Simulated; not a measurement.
**BNH₂ (triplet): PBE, BLYP, r2SCAN, B97M-V, PBE0, B3LYP over vertical spin and charge gaps, def2-QZVPP**

Aim: run BNH₂ (triplet) with these functionals over vertical spin and charge gaps, and hold them against the top wave-function level at the same points.

The runs use an electronic-structure code, Gaussian basis; def2-QZVPP, all electrons in the functionals.

To be run: PBE, BLYP, r2SCAN, B97M-V, PBE0, B3LYP, at charge 0, triplet; charge 0, singlet; charge 0, quintet; charge 1, doublet; charge 1, quartet.

2 further runs of the same task are left out: 2 set aside as unsound or not needed.

## Step 1: What is computed

The geometry is a PBE0/def2-TZVP stationary point (not a proven minimum).

4 atoms, charge 0, spin multiplicity 3.

Atoms are counted from 1 here; the program's logs count them from 0.

Bond lengths: B1–N2 1.376 Å, B1–H3 1.215 Å, N2–H4 1.012 Å. Angles: N2–B1–H3 113.0°, B1–N2–H4 139.9°.

No dispersion term is added; B97M-V holds VV10 nonlocal correlation. B3LYP takes the VWN-RPA correlation.

The geometry shown and the zero of energy belong to the point charge 0, triplet. The yardstick, UCCSD(T), and other wave-function levels (R restricted, U unrestricted, valence and pair active spaces) come from earlier runs.

## Step 2: PBE, charge 0, triplet

in.yaml

```yaml
crystal:
  periodic: [false, false, false]
  atoms:
    - {symbol: B, position_ang: [0.000000, -0.124007, 0.773899]}
    - {symbol: N, position_ang: [0.000000, -0.022422, -0.597982]}
    - {symbol: H, position_ang: [0.000000, 0.956413, 1.330586]}
    - {symbol: H, position_ang: [0.000000, 0.685254, -1.321528]}
basis:
  gaussian: {orbitals: "def2-QZVPP.json"}
magnetization: {spin_polarized: true, initial_magnetization: 2}
hamiltonian: {xc: {name: PBE}}
output: {orbitals: {seedname: orbitals}}
```

Command:

```sh
dft run in.yaml --threads 1 --pin off --events-out ev --progress --plain --max-ram 2393MiB
```

The program printed (excerpt; [...] marks lines left out):

```text
Functional definition: PBE
  name "PBE"
  cite "Perdew, Burke & Ernzerhof, Phys. Rev. Lett. 77, 3865 (1996) doi:10.1103/PhysRevLett.77.3865"
  parent pbe
[...]
496 factors; their error is unknown
[...]
mean field -2192.71626783 eV, -80.5808365664 hartree, gradient 7.8e-6 eV, S^2 2.003147; 4 other end points of the search recorded, 0 dependent functions left out
reference -2192.71630920 eV, -80.5808380864 hartree; 8, 6 occupied and 166, 168 virtual orbitals, 496 factors
Total energy: -2192.71630920 eV, -80.5808380864 hartree
```

Run time: 10 s. Hardware: 1 thread of Arm Neoverse N1, shared host.

From the report: ⟨S²⟩ of the determinant 2.003 (pure triplet: 2.00).

## Step 3: PBE, charge 0, singlet

in.yaml: that of step 2 with these lines changed.

```diff
@@ -9,3 +9,3 @@
   gaussian: {orbitals: "def2-QZVPP.json"}
-magnetization: {spin_polarized: true, initial_magnetization: 2}
+magnetization: {spin_polarized: true, initial_magnetization: 0}
 hamiltonian: {xc: {name: PBE}}
```

Same command.

The program printed (excerpt; [...] marks lines left out):

```text
Functional definition: PBE
  name "PBE"
  cite "Perdew, Burke & Ernzerhof, Phys. Rev. Lett. 77, 3865 (1996) doi:10.1103/PhysRevLett.77.3865"
  parent pbe
[...]
496 factors; their error is unknown
[...]
mean field -2194.66634667 eV, -80.6525006419 hartree, gradient 9.7e-6 eV, S^2 0.000000; 1 other end points of the search recorded, 0 dependent functions left out
reference -2194.66638399 eV, -80.6525020133 hartree; 7, 7 occupied and 167, 167 virtual orbitals, 496 factors
Total energy: -2194.66638399 eV, -80.6525020133 hartree
```

Wall time 7 s (1 thread of Arm Neoverse N1, shared host).

From the report: ⟨S²⟩ of the determinant 0.000 (pure singlet: 0.00).

From charge 0, triplet: -1.950 eV.

## Step 4: PBE, charge 0, quintet

in.yaml: that of step 3 with these lines changed.

```diff
@@ -9,3 +9,3 @@
   gaussian: {orbitals: "def2-QZVPP.json"}
-magnetization: {spin_polarized: true, initial_magnetization: 0}
+magnetization: {spin_polarized: true, initial_magnetization: 4}
 hamiltonian: {xc: {name: PBE}}
```

Launched as before.

The program printed (excerpt; [...] marks lines left out):

```text
Functional definition: PBE
  name "PBE"
  cite "Perdew, Burke & Ernzerhof, Phys. Rev. Lett. 77, 3865 (1996) doi:10.1103/PhysRevLett.77.3865"
  parent pbe
[...]
496 factors; their error is unknown
[...]
mean field -2187.34745170 eV, -80.3835362126 hartree, gradient 1.3e-5 eV, S^2 6.004608; 3 other end points of the search recorded, 0 dependent functions left out
reference -2187.34749799 eV, -80.3835379138 hartree; 9, 5 occupied and 165, 169 virtual orbitals, 496 factors
Total energy: -2187.34749799 eV, -80.3835379138 hartree
```

It took 9 s on 1 thread of Arm Neoverse N1, shared host.

From the report: ⟨S²⟩ of the determinant 6.005 (pure quintet: 6.00).

From charge 0, triplet: +5.369 eV.

## Step 5: PBE, charge 1, doublet

in.yaml: that of step 4 with these lines changed.

```diff
@@ -9,3 +9,4 @@
   gaussian: {orbitals: "def2-QZVPP.json"}
-magnetization: {spin_polarized: true, initial_magnetization: 4}
+total_charge: 1
+magnetization: {spin_polarized: true, initial_magnetization: 1}
 hamiltonian: {xc: {name: PBE}}
```

The command is unchanged.

The program printed (excerpt; [...] marks lines left out):

```text
Functional definition: PBE
  name "PBE"
  cite "Perdew, Burke & Ernzerhof, Phys. Rev. Lett. 77, 3865 (1996) doi:10.1103/PhysRevLett.77.3865"
  parent pbe
[...]
496 factors; their error is unknown
[...]
mean field -2184.10721038 eV, -80.2644595404 hartree, gradient 1.3e-5 eV, S^2 0.762445; 4 other end points of the search recorded, 0 dependent functions left out
reference -2184.10724237 eV, -80.2644607160 hartree; 7, 6 occupied and 167, 168 virtual orbitals, 496 factors
Total energy: -2184.10724237 eV, -80.2644607160 hartree
```

It took 11 s on 1 thread of Arm Neoverse N1, shared host.

From the report: ⟨S²⟩ of the determinant 0.762 (pure doublet: 0.75).

From charge 0, triplet: +8.609 eV.

## Step 6: PBE, charge 1, quartet

in.yaml: that of step 5 with these lines changed.

```diff
@@ -10,3 +10,3 @@
 total_charge: 1
-magnetization: {spin_polarized: true, initial_magnetization: 1}
+magnetization: {spin_polarized: true, initial_magnetization: 3}
 hamiltonian: {xc: {name: PBE}}
```

Same command.

The program printed (excerpt; [...] marks lines left out):

```text
Functional definition: PBE
  name "PBE"
  cite "Perdew, Burke & Ernzerhof, Phys. Rev. Lett. 77, 3865 (1996) doi:10.1103/PhysRevLett.77.3865"
  parent pbe
[...]
496 factors; their error is unknown
[...]
mean field -2181.24269873 eV, -80.1591906790 hartree, gradient 3.9e-5 eV, S^2 3.754028; 0 other end points of the search recorded, 0 dependent functions left out
reference -2181.24273631 eV, -80.1591920601 hartree; 8, 5 occupied and 166, 169 virtual orbitals, 496 factors
Total energy: -2181.24273631 eV, -80.1591920601 hartree
```

Run time: 4.6 s. Hardware: 1 thread of Arm Neoverse N1, shared host.

From the report: ⟨S²⟩ of the determinant 3.754 (pure quartet: 3.75).

From charge 0, triplet: +11.474 eV.

## Step 7: BLYP, charge 0, triplet

in.yaml: that of step 6 with these lines changed.

```diff
@@ -9,5 +9,3 @@
   gaussian: {orbitals: "def2-QZVPP.json"}
-total_charge: 1
-magnetization: {spin_polarized: true, initial_magnetization: 3}
-hamiltonian: {xc: {name: PBE}}
-output: {orbitals: {seedname: orbitals}}
+magnetization: {spin_polarized: true, initial_magnetization: 2}
+hamiltonian: {xc: {name: BLYP}}
```

The command is unchanged.

The program printed (excerpt; [...] marks lines left out):

```text
Functional definition: BLYP
  name "BLYP"
  cite "Becke, Phys. Rev. A 38, 3098 (1988) doi:10.1103/PhysRevA.38.3098"
  cite "Lee, Yang & Parr, Phys. Rev. B 37, 785 (1988) doi:10.1103/PhysRevB.37.785"
[...]
496 factors; their error is unknown
[...]
mean field -2195.07566268 eV, -80.6675427279 hartree, gradient 1.5e-5 eV, S^2 2.002925; 4 other end points of the search recorded, 0 dependent functions left out
reference -2195.07594441 eV, -80.6675530813 hartree; 8, 6 occupied and 166, 168 virtual orbitals, 496 factors
Total energy: -2195.07594441 eV, -80.6675530813 hartree
```

Run time: 12 s. Hardware: 1 thread of Arm Neoverse N1, shared host.

From the report: ⟨S²⟩ of the determinant 2.003 (pure triplet: 2.00).

## Step 8: BLYP, charge 0, singlet

in.yaml: that of step 7 with these lines changed.

```diff
@@ -9,3 +9,3 @@
   gaussian: {orbitals: "def2-QZVPP.json"}
-magnetization: {spin_polarized: true, initial_magnetization: 2}
+magnetization: {spin_polarized: true, initial_magnetization: 0}
 hamiltonian: {xc: {name: BLYP}}
```

Launched as before.

The program printed (excerpt; [...] marks lines left out):

```text
Functional definition: BLYP
  name "BLYP"
  cite "Becke, Phys. Rev. A 38, 3098 (1988) doi:10.1103/PhysRevA.38.3098"
  cite "Lee, Yang & Parr, Phys. Rev. B 37, 785 (1988) doi:10.1103/PhysRevB.37.785"
[...]
496 factors; their error is unknown
[...]
mean field -2197.08036728 eV, -80.7412142631 hartree, gradient 8.9e-6 eV, S^2 0.000000; 1 other end points of the search recorded, 0 dependent functions left out
reference -2197.08063912 eV, -80.7412242528 hartree; 7, 7 occupied and 167, 167 virtual orbitals, 496 factors
Total energy: -2197.08063912 eV, -80.7412242528 hartree
```

Wall time 6.5 s (1 thread of Arm Neoverse N1, shared host).

From the report: ⟨S²⟩ of the determinant 0.000 (pure singlet: 0.00).

From charge 0, triplet: -2.005 eV.

## Step 9: BLYP, charge 0, quintet

in.yaml: that of step 8 with these lines changed.

```diff
@@ -9,3 +9,3 @@
   gaussian: {orbitals: "def2-QZVPP.json"}
-magnetization: {spin_polarized: true, initial_magnetization: 0}
+magnetization: {spin_polarized: true, initial_magnetization: 4}
 hamiltonian: {xc: {name: BLYP}}
```

Same command.

The program printed (excerpt; [...] marks lines left out):

```text
Functional definition: BLYP
  name "BLYP"
  cite "Becke, Phys. Rev. A 38, 3098 (1988) doi:10.1103/PhysRevA.38.3098"
  cite "Lee, Yang & Parr, Phys. Rev. B 37, 785 (1988) doi:10.1103/PhysRevB.37.785"
[...]
496 factors; their error is unknown
[...]
mean field -2189.51172031 eV, -80.4630716171 hartree, gradient 3.7e-5 eV, S^2 6.004586; 3 other end points of the search recorded, 0 dependent functions left out
reference -2189.51200792 eV, -80.4630821863 hartree; 9, 5 occupied and 165, 169 virtual orbitals, 496 factors
Total energy: -2189.51200792 eV, -80.4630821863 hartree
```

Wall time 11 s (1 thread of Arm Neoverse N1, shared host).

From the report: ⟨S²⟩ of the determinant 6.005 (pure quintet: 6.00).

From charge 0, triplet: +5.564 eV.

## Step 10: BLYP, charge 1, doublet

in.yaml: that of step 9 with these lines changed.

```diff
@@ -9,3 +9,4 @@
   gaussian: {orbitals: "def2-QZVPP.json"}
-magnetization: {spin_polarized: true, initial_magnetization: 4}
+total_charge: 1
+magnetization: {spin_polarized: true, initial_magnetization: 1}
 hamiltonian: {xc: {name: BLYP}}
```

Launched as before.

The program printed (excerpt; [...] marks lines left out):

```text
Functional definition: BLYP
  name "BLYP"
  cite "Becke, Phys. Rev. A 38, 3098 (1988) doi:10.1103/PhysRevA.38.3098"
  cite "Lee, Yang & Parr, Phys. Rev. B 37, 785 (1988) doi:10.1103/PhysRevB.37.785"
[...]
496 factors; their error is unknown
[...]
mean field -2186.60638445 eV, -80.3563024937 hartree, gradient 3.7e-6 eV, S^2 0.760796; 4 other end points of the search recorded, 0 dependent functions left out
reference -2186.60662958 eV, -80.3563115018 hartree; 7, 6 occupied and 167, 168 virtual orbitals, 496 factors
Total energy: -2186.60662958 eV, -80.3563115018 hartree
```

Wall time 15 s (1 thread of Arm Neoverse N1, shared host); peak memory 0.26 GiB.

From the report: ⟨S²⟩ of the determinant 0.761 (pure doublet: 0.75).

From charge 0, triplet: +8.469 eV.

## Step 11: BLYP, charge 1, quartet

in.yaml: that of step 10 with these lines changed.

```diff
@@ -10,3 +10,3 @@
 total_charge: 1
-magnetization: {spin_polarized: true, initial_magnetization: 1}
+magnetization: {spin_polarized: true, initial_magnetization: 3}
 hamiltonian: {xc: {name: BLYP}}
```

Launched as before.

The program printed (excerpt; [...] marks lines left out):

```text
Functional definition: BLYP
  name "BLYP"
  cite "Becke, Phys. Rev. A 38, 3098 (1988) doi:10.1103/PhysRevA.38.3098"
  cite "Lee, Yang & Parr, Phys. Rev. B 37, 785 (1988) doi:10.1103/PhysRevB.37.785"
[...]
496 factors; their error is unknown
[...]
mean field -2183.68063038 eV, -80.2487830146 hartree, gradient 3.4e-5 eV, S^2 3.754091; 0 other end points of the search recorded, 0 dependent functions left out
reference -2183.68088458 eV, -80.2487923561 hartree; 8, 5 occupied and 166, 169 virtual orbitals, 496 factors
Total energy: -2183.68088458 eV, -80.2487923561 hartree
```

Run time: 5.5 s. Hardware: 1 thread of Arm Neoverse N1, shared host.

From the report: ⟨S²⟩ of the determinant 3.754 (pure quartet: 3.75).

From charge 0, triplet: +11.395 eV.

## Step 12: r2SCAN, charge 0, triplet

in.yaml: that of step 11 with these lines changed.

```diff
@@ -9,4 +9,3 @@
   gaussian: {orbitals: "def2-QZVPP.json"}
-total_charge: 1
-magnetization: {spin_polarized: true, initial_magnetization: 3}
-hamiltonian: {xc: {name: BLYP}}
+magnetization: {spin_polarized: true, initial_magnetization: 2}
+hamiltonian: {xc: {name: r2SCAN}}
```

The command is unchanged.

The program printed (excerpt; [...] marks lines left out):

```text
Functional definition: r2SCAN
  name "r2SCAN"
  cite "Furness, Kaplan, Ning, Perdew & Sun, J. Phys. Chem. Lett. 11, 8208 (2020) doi:10.1021/acs.jpclett.0c02405"
  cite "Furness, Kaplan, Ning, Perdew & Sun, J. Phys. Chem. Lett. 11, 9248 (2020) doi:10.1021/acs.jpclett.0c03077"
  parent r2scan
[...]
496 factors; their error is unknown
[...]
mean field -2194.52721209 eV, -80.6473875405 hartree, gradient 1.8e-5 eV, S^2 2.006248; 1 other end points of the search recorded, 0 dependent functions left out
reference -2194.52722789 eV, -80.6473881208 hartree; 8, 6 occupied and 166, 168 virtual orbitals, 496 factors
Total energy: -2194.52722789 eV, -80.6473881208 hartree
```

Run time: 11 s. Hardware: 1 thread of Arm Neoverse N1, shared host.

From the report: ⟨S²⟩ of the determinant 2.006 (pure triplet: 2.00).

## Step 13: r2SCAN, charge 0, singlet

in.yaml: that of step 12 with these lines changed.

```diff
@@ -9,3 +9,3 @@
   gaussian: {orbitals: "def2-QZVPP.json"}
-magnetization: {spin_polarized: true, initial_magnetization: 2}
+magnetization: {spin_polarized: true, initial_magnetization: 0}
 hamiltonian: {xc: {name: r2SCAN}}
```

Launched as before.

The program printed (excerpt; [...] marks lines left out):

```text
Functional definition: r2SCAN
  name "r2SCAN"
  cite "Furness, Kaplan, Ning, Perdew & Sun, J. Phys. Chem. Lett. 11, 8208 (2020) doi:10.1021/acs.jpclett.0c02405"
  cite "Furness, Kaplan, Ning, Perdew & Sun, J. Phys. Chem. Lett. 11, 9248 (2020) doi:10.1021/acs.jpclett.0c03077"
  parent r2scan
[...]
496 factors; their error is unknown
[...]
mean field -2196.05997804 eV, -80.7037156502 hartree, gradient 3.2e-5 eV, S^2 0.188101; 3 other end points of the search recorded, 0 dependent functions left out
reference -2196.05999254 eV, -80.7037161827 hartree; 7, 7 occupied and 167, 167 virtual orbitals, 496 factors
Total energy: -2196.05999254 eV, -80.7037161827 hartree
```

Wall time 24 s (1 thread of Arm Neoverse N1, shared host); peak memory 0.29 GiB.

From the report: ⟨S²⟩ of the determinant 0.188 (pure singlet: 0.00).

From charge 0, triplet: -1.533 eV.

## Step 14: r2SCAN, charge 0, quintet

in.yaml: that of step 13 with these lines changed.

```diff
@@ -9,3 +9,3 @@
   gaussian: {orbitals: "def2-QZVPP.json"}
-magnetization: {spin_polarized: true, initial_magnetization: 0}
+magnetization: {spin_polarized: true, initial_magnetization: 4}
 hamiltonian: {xc: {name: r2SCAN}}
```

Launched as before.

The program printed (excerpt; [...] marks lines left out):

```text
Functional definition: r2SCAN
  name "r2SCAN"
  cite "Furness, Kaplan, Ning, Perdew & Sun, J. Phys. Chem. Lett. 11, 8208 (2020) doi:10.1021/acs.jpclett.0c02405"
  cite "Furness, Kaplan, Ning, Perdew & Sun, J. Phys. Chem. Lett. 11, 9248 (2020) doi:10.1021/acs.jpclett.0c03077"
  parent r2scan
[...]
496 factors; their error is unknown
[...]
mean field -2189.29758418 eV, -80.4552022593 hartree, gradient 4.4e-5 eV, S^2 6.009195; 0 other end points of the search recorded, 0 dependent functions left out
reference -2189.29760255 eV, -80.4552029344 hartree; 9, 5 occupied and 165, 169 virtual orbitals, 496 factors
Total energy: -2189.29760255 eV, -80.4552029344 hartree
```

It took 8.5 s on 1 thread of Arm Neoverse N1, shared host.

From the report: ⟨S²⟩ of the determinant 6.009 (pure quintet: 6.00).

From charge 0, triplet: +5.230 eV.

## Step 15: r2SCAN, charge 1, doublet

in.yaml: that of step 14 with these lines changed.

```diff
@@ -9,3 +9,4 @@
   gaussian: {orbitals: "def2-QZVPP.json"}
-magnetization: {spin_polarized: true, initial_magnetization: 4}
+total_charge: 1
+magnetization: {spin_polarized: true, initial_magnetization: 1}
 hamiltonian: {xc: {name: r2SCAN}}
```

Launched as before.

The program printed (excerpt; [...] marks lines left out):

```text
Functional definition: r2SCAN
  name "r2SCAN"
  cite "Furness, Kaplan, Ning, Perdew & Sun, J. Phys. Chem. Lett. 11, 8208 (2020) doi:10.1021/acs.jpclett.0c02405"
  cite "Furness, Kaplan, Ning, Perdew & Sun, J. Phys. Chem. Lett. 11, 9248 (2020) doi:10.1021/acs.jpclett.0c03077"
  parent r2scan
[...]
496 factors; their error is unknown
[...]
mean field -2185.73353507 eV, -80.3242258706 hartree, gradient 2.5e-6 eV, S^2 0.775269; 1 other end points of the search recorded, 0 dependent functions left out
reference -2185.73354533 eV, -80.3242262475 hartree; 7, 6 occupied and 167, 168 virtual orbitals, 496 factors
Total energy: -2185.73354533 eV, -80.3242262475 hartree
```

It took 18 s on 1 thread of Arm Neoverse N1, shared host; peak memory 0.28 GiB.

From the report: ⟨S²⟩ of the determinant 0.775 (pure doublet: 0.75).

From charge 0, triplet: +8.794 eV.

## Step 16: r2SCAN, charge 1, quartet

in.yaml: that of step 15 with these lines changed.

```diff
@@ -10,3 +10,3 @@
 total_charge: 1
-magnetization: {spin_polarized: true, initial_magnetization: 1}
+magnetization: {spin_polarized: true, initial_magnetization: 3}
 hamiltonian: {xc: {name: r2SCAN}}
```

Launched as before.

The program printed (excerpt; [...] marks lines left out):

```text
Functional definition: r2SCAN
  name "r2SCAN"
  cite "Furness, Kaplan, Ning, Perdew & Sun, J. Phys. Chem. Lett. 11, 8208 (2020) doi:10.1021/acs.jpclett.0c02405"
  cite "Furness, Kaplan, Ning, Perdew & Sun, J. Phys. Chem. Lett. 11, 9248 (2020) doi:10.1021/acs.jpclett.0c03077"
  parent r2scan
[...]
496 factors; their error is unknown
[...]
mean field -2183.17680626 eV, -80.2302678198 hartree, gradient 5.8e-5 eV, S^2 3.758206; 0 other end points of the search recorded, 0 dependent functions left out
reference -2183.17681899 eV, -80.2302682873 hartree; 8, 5 occupied and 166, 169 virtual orbitals, 496 factors
Total energy: -2183.17681899 eV, -80.2302682873 hartree
```

Wall time 8.5 s (1 thread of Arm Neoverse N1, shared host).

From the report: ⟨S²⟩ of the determinant 3.758 (pure quartet: 3.75).

From charge 0, triplet: +11.350 eV.

## Step 17: B97M-V, charge 0, triplet

in.yaml: that of step 16 with these lines changed.

```diff
@@ -9,4 +9,3 @@
   gaussian: {orbitals: "def2-QZVPP.json"}
-total_charge: 1
-magnetization: {spin_polarized: true, initial_magnetization: 3}
-hamiltonian: {xc: {name: r2SCAN}}
+magnetization: {spin_polarized: true, initial_magnetization: 2}
+hamiltonian: {xc: {name: B97M-V}}
```

Launched as before.

The program printed (excerpt; [...] marks lines left out):

```text
Functional definition: B97M-V
  name "B97M-V"
  cite "Mardirossian & Head-Gordon, J. Chem. Phys. 142, 074111 (2015) doi:10.1063/1.4907719"
  cite "Becke, J. Chem. Phys. 107, 8554 (1997) doi:10.1063/1.475007"
  cite "Vydrov & Van Voorhis, J. Chem. Phys. 133, 244103 (2010) doi:10.1063/1.3521275"
  # Of w^i u^j: cxij and so on, Table III.
[...]
  gx(w, u) = cx00 + cx01*u + cx02*u^2 + (cx10 + cx11*u)*w
[...]
  gos(w, u) = cos00 + cos01*u + cos03*u^3 + cos10*w + cos32*w^3*u^2
[...]
      + integral(e_c_pw_mod_opposite_spin*gos(b97_w_opposite, b97_u_opposite)) + vv10(b, c)
496 factors; their error is unknown
[...]
mean field -2195.62367557 eV, -80.6876818301 hartree, gradient 3.3e-6 eV, S^2 2.004902; 1 other end points of the search recorded, 0 dependent functions left out
reference -2195.62373530 eV, -80.6876840250 hartree; 8, 6 occupied and 166, 168 virtual orbitals, 496 factors
Total energy: -2195.62373530 eV, -80.6876840250 hartree
```

Wall time 19 s (1 thread of Arm Neoverse N1, shared host); peak memory 0.28 GiB.

From the report: ⟨S²⟩ of the determinant 2.005 (pure triplet: 2.00).

## Step 18: B97M-V, charge 0, singlet

in.yaml: that of step 17 with these lines changed.

```diff
@@ -9,3 +9,3 @@
   gaussian: {orbitals: "def2-QZVPP.json"}
-magnetization: {spin_polarized: true, initial_magnetization: 2}
+magnetization: {spin_polarized: true, initial_magnetization: 0}
 hamiltonian: {xc: {name: B97M-V}}
```

Launched as before.

The program printed (excerpt; [...] marks lines left out):

```text
Functional definition: B97M-V
  name "B97M-V"
  cite "Mardirossian & Head-Gordon, J. Chem. Phys. 142, 074111 (2015) doi:10.1063/1.4907719"
  cite "Becke, J. Chem. Phys. 107, 8554 (1997) doi:10.1063/1.475007"
  cite "Vydrov & Van Voorhis, J. Chem. Phys. 133, 244103 (2010) doi:10.1063/1.3521275"
  # Of w^i u^j: cxij and so on, Table III.
[...]
  gx(w, u) = cx00 + cx01*u + cx02*u^2 + (cx10 + cx11*u)*w
[...]
  gos(w, u) = cos00 + cos01*u + cos03*u^3 + cos10*w + cos32*w^3*u^2
[...]
      + integral(e_c_pw_mod_opposite_spin*gos(b97_w_opposite, b97_u_opposite)) + vv10(b, c)
496 factors; their error is unknown
[...]
mean field -2197.34517084 eV, -80.7509456143 hartree, gradient 1.3e-5 eV, S^2 0.060950; 3 other end points of the search recorded, 0 dependent functions left out
reference -2197.34522522 eV, -80.7509476129 hartree; 7, 7 occupied and 167, 167 virtual orbitals, 496 factors
Total energy: -2197.34522522 eV, -80.7509476129 hartree
```

Wall time 61 s (1 thread of Arm Neoverse N1, shared host); peak memory 0.35 GiB.

From the report: ⟨S²⟩ of the determinant 0.061 (pure singlet: 0.00).

From charge 0, triplet: -1.721 eV.

(Part 1 of 2 ends here.)
